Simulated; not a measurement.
# Computed properties of NbCl$_{4}$

NbCl4:
```
CELL_PARAMETERS angstrom
      5.95258     3.40898     0.00000
     -5.95258     3.40898     0.00000
     -5.48714     0.00000     6.16830
ATOMIC_POSITIONS crystal
  Nb 0.78061 0.78061 0.00000
  Nb 0.21939 0.21939 0.00000
  Cl 0.31357 0.68643 0.84339
  Cl 0.68643 0.31357 0.15661
  Cl 0.21357 0.78643 0.17905
  Cl 0.78643 0.21357 0.82095
  Cl 0.27336 0.21602 0.30449
  Cl 0.72664 0.78398 0.69551
  Cl 0.21602 0.27336 0.69551
  Cl 0.78398 0.72664 0.30449
```

Space group C2/m (No. 12); conventional cell a = 11.9052 Å, b = 6.8180 Å, c = 8.2557 Å, α = γ = 90.00°, β = 131.66°.

Method: DFT-r²SCAN+D4 with PAW potentials. Geometry: relaxed at this level of theory. Other levels are named where they apply.

**Cell and energy**

```
Quantity                                                       Value
-----------------------------------------------------  -------------
Volume per atom                                             25.03 Å³
Density                                                   3.11 g/cm³
Formation energy from the elements (no fitted shifts)  -1.47 eV/atom
```

**Electronic structure**

```
Item                                                                                                                                   Result
------------------------------------------------  -------------------------------------------------------------------------------------------
Band gap                                                                                                1.26 eV (smallest direct gap 1.28 eV)
Valence-band maximum                              off the standard path, at k = (0.208, -0.292, 0.333) in fractions of the reciprocal vectors
Conduction-band minimum                                                                                                                  at Γ
Electron effective mass                                                                                   1.7, 2.1, 9.0 mₑ (principal values)
Electron effective mass with spin–orbit coupling                                                          1.7, 2.1, 8.9 mₑ (principal values)
HSE06 gap on the r²SCAN+D4 cell                                                                                                       2.05 eV
Gap with spin–orbit coupling                                                                                                          1.25 eV
```

**Mechanics**

```
Quantity                               Value
----------------------------------  --------
Bulk modulus (Birch–Murnaghan fit)  12.8 GPa
Pressure derivative B′                  11.0
```

**Charges**

```
Quantity                               Value
-------------  -----------------------------
Bader charges  Nb +2.11, Cl -0.59 to -0.50 e
```

Measured values beside these (the calculation is for a static lattice, so differences also hold thermal and zero-point effects unless the basis says static lattice):

| quantity | measured | r²SCAN+D4 | basis and source |
|---|---|---|---|
| ΔH_f (eV/atom) | -1.44 | -1.47 | room temperature; 298 K; as given in Amanda Wang, Ryan Kingsbury, Matthew McDermott et al., Scientific Reports (2021), doi:10.1038/s41598-021-94550-5 |

The first step of the workflow began from a Materials Project structure, measured or hypothetical; the Crystallography Open Database files this formula in space group No. 12, but the cells were not matched. Whether it is the stable phase at ambient conditions was not checked. The r²SCAN+D4 relaxation kept the symmetry of its start; whether a distortion lowers the energy is not shown. The run is not spin-polarised. The references are the lowest solids computed at this level, not always the standard phases (solids in place of the gases). Scalar-relativistic: spin–orbit coupling is off unless named, which matters more the heavier the elements.

Potentials: the later of the program's two PAW sets.
